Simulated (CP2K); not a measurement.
# PN (phosphorus nitride): PM6

Aim: the energy change on altering one bond length of PN (phosphorus nitride) at PM6, from 2 runs. 

The calculation is run with CP2K 2026.2.

3 further runs of the same task are left out: 3 set aside as unsound or not needed.

**Measured values to compare with.**

NIST CCCBDB quotes, for the gas: dipole moment 2.75 D.

The runs below are set against these values where they give the same quantity.

## Step 1: Starting point

The species is PN (2 atoms), meant as a singlet with charge 0. SMILES: `N#P`. The bond length is the measured one.

Bond lengths: N1–P2 1.491 Å.

## Step 2: A single-point energy at PM6

gas.inp

```
&FORCE_EVAL
 METHOD QUICKSTEP
 &DFT
  &QS
   METHOD PM6
   EPS_DEFAULT 1.0E-10
   &SE
    &COULOMB
     CUTOFF [angstrom] 50
     RC_RANGE [angstrom] 0
    &END COULOMB
    &EXCHANGE
     CUTOFF [angstrom] 50
     RC_RANGE [angstrom] 0
    &END EXCHANGE
   &END SE
  &END QS
  &POISSON
   PERIODIC NONE
   POISSON_SOLVER ANALYTIC
  &END POISSON
  &SCF
   SCF_GUESS ATOMIC
   EPS_SCF 1.0E-07
   MAX_SCF 100
   &DIAGONALIZATION
    ALGORITHM STANDARD
   &END DIAGONALIZATION
   &MIXING
    METHOD DIRECT_P_MIXING
    ALPHA 0.4
   &END MIXING
  &END SCF
  # extra output
  &PRINT
   &MOMENTS
    PERIODIC F
    REFERENCE COM
    MAX_MOMENT 1
   &END MOMENTS
   &MO ON
    ENERGIES T
    OCCUPATION_NUMBERS T
    NDIGITS 6
    &EACH
     QS_SCF 0
    &END EACH
    ADD_LAST NUMERIC
   &END MO
   &HIRSHFELD OFF
   &END HIRSHFELD
  &END PRINT
 &END DFT
 &SUBSYS
  &CELL
   ABC 12 12 13.5
   PERIODIC NONE
  &END CELL
  &COORD
   N      6.000000     6.000000     6.004567
   P      6.000000     6.000000     7.495433
  &END COORD
 &END SUBSYS
&END FORCE_EVAL

&GLOBAL
 PROJECT_NAME gas
 RUN_TYPE ENERGY
 PRINT_LEVEL MEDIUM
&END GLOBAL
```

The run is started by

```bash
$ OMP_NUM_THREADS=1 cp2k.psmp -i gas.inp -o gas.out
```

Standard output:

```text
CP2K| version string:                                       CP2K version 2026.2
[...]
 GLOBAL| Method name                                                        CP2K
[...]
 GLOBAL| Run type                                                         ENERGY
[...]
                             - Atoms:                                          2
[...]
                             - Spherical basis functions:                     13
[...]
 Number of electrons:                                                         10
[...]
     1 P_Mix/Diag. 0.40E+00    0.0     0.97346221        -9.8139791058 -9.81E+00
[...]
    14 DIIS/Diag.  0.77E-07    0.0     0.00000007       -11.7729147328 -3.69E-13
  *** SCF run converged in    14 steps ***
  Core-core repulsion energy [eV]:                            189.53316079594140
  Core Hamiltonian energy [eV]:                              -514.72461044901513
  Two-electron integral energy [eV]:                            9.66829549767659
  Electronic energy [eV]:                                    -509.89046270017690
  Total energy [eV]:                                         -320.35730190423550
  Atomic reference energy [eV]:                               322.79654598854700
  Heat of formation [kcal/mol]:                                56.25030933664323
[...]
 SE_DIPOLE| Moment [Debye]         -0.00000000       0.00000000      -2.66786397
 SE_DIPOLE| Derivative [a.u.]       0.00000000       0.00000000       0.00000000
 ENERGY| Total FORCE_EVAL ( QS ) energy [hartree]            -11.772914732781912
[...]
```

It took 0.84 s on 1 thread of Intel Xeon 6975P-C (Granite Rapids), shared host; peak memory 0.19 GiB.

## Step 3: The distorted shape, same level

calc.inp

```
&GLOBAL
   PROJECT_NAME calc
   RUN_TYPE ENERGY
   PRINT_LEVEL MEDIUM
&END GLOBAL

&FORCE_EVAL
   METHOD QS
   &DFT
      &QS
         METHOD PM6
         EPS_DEFAULT 1.0E-10
         &SE
            &COULOMB
               CUTOFF [angstrom] 50
               RC_RANGE [angstrom] 0
            &END COULOMB
            &EXCHANGE
               CUTOFF [angstrom] 50
               RC_RANGE [angstrom] 0
            &END EXCHANGE
         &END SE
      &END QS
      &POISSON
         PERIODIC NONE
         POISSON_SOLVER ANALYTIC
      &END POISSON
      &SCF
         SCF_GUESS ATOMIC
         EPS_SCF 1.0E-07
         MAX_SCF 100
         &DIAGONALIZATION
            ALGORITHM STANDARD
         &END DIAGONALIZATION
         &MIXING
            METHOD DIRECT_P_MIXING
            ALPHA 0.4
         &END MIXING
      &END SCF
      &PRINT
         &MOMENTS
            PERIODIC F
            REFERENCE COM
            MAX_MOMENT 1
         &END MOMENTS
         &MO ON
            ENERGIES T
            OCCUPATION_NUMBERS T
            NDIGITS 6
            &EACH
               QS_SCF 0
            &END EACH
            ADD_LAST NUMERIC
         &END MO
         &HIRSHFELD OFF
         &END HIRSHFELD
      &END PRINT
   &END DFT
   ! structure
   &SUBSYS
      &CELL
         ABC 12.1 12.1 13.4
         PERIODIC NONE
      &END CELL
      &COORD
         N      6.102262     5.975767     6.009104
         P      5.997738     6.124233     7.390896
      &END COORD
   &END SUBSYS
&END FORCE_EVAL
```

The run is started by

```bash
$ OMP_NUM_THREADS=1 cp2k.psmp -i calc.inp > calc.out 2>&1
```

Standard output:

```text
CP2K| version string:                                       CP2K version 2026.2
[...]
 GLOBAL| Method name                                                        CP2K
[...]
 GLOBAL| Run type                                                         ENERGY
[...]
                             - Atoms:                                          2
[...]
                             - Spherical basis functions:                     13
[...]
 Number of electrons:                                                         10
[...]
     1 P_Mix/Diag. 0.40E+00    0.0     0.96528086        -9.6779244311 -9.68E+00
[...]
    13 DIIS/Diag.  0.90E-07    0.0     0.00000009       -11.7617568436 -1.98E-12
  *** SCF run converged in    13 steps ***
  Core-core repulsion energy [eV]:                            199.57472736072424
  Core Hamiltonian energy [eV]:                              -518.23794378381740
  Two-electron integral energy [eV]:                           -2.78092775240676
  Electronic energy [eV]:                                    -519.62840766002080
  Total energy [eV]:                                         -320.05368029929662
  Atomic reference energy [eV]:                               322.79654598854700
  Heat of formation [kcal/mol]:                                63.25199043487643
[...]
 SE_DIPOLE| Moment [Debye]          0.19006070      -0.26996241      -2.51257461
 SE_DIPOLE| Derivative [a.u.]       0.00000000       0.00000000       0.00000000
 ENERGY| Total FORCE_EVAL ( QS ) energy [hartree]            -11.761756843622749
[...]
```

Wall time 0.84 s (1 thread of Intel Xeon 6975P-C (Granite Rapids), shared host); peak memory 0.19 GiB.

## Step 4: What came out

Level: PM6.

| quantity | value |
| --- | --- |
| first shape: total energy | -11.77291 Eh |
| first shape: dipole moment | 2.67 D |
| first shape: HOMO energy | -11.29 eV |
| first shape: heat of formation | 56.3 kcal/mol |
| distorted shape: total energy | -11.76176 Eh |
| distorted shape: dipole moment | 2.53 D |
| distorted shape: HOMO energy | -11.01 eV |
| distorted shape: heat of formation | 63.3 kcal/mol |
| energy change with the N1–P2 bond shortened from 1.491 to 1.394 Å | 0.304 eV |

**Reading.** With the N1–P2 bond shortened from 1.491 to 1.394 Å the energy rises by 0.30 eV (29.3 kJ/mol). The first shape isn't relaxed at this level, so the change isn't measured from a minimum. The measured dipole moment is 2.75 D (NIST CCCBDB); the computed value is 0.08 D (3.0 %) too low.
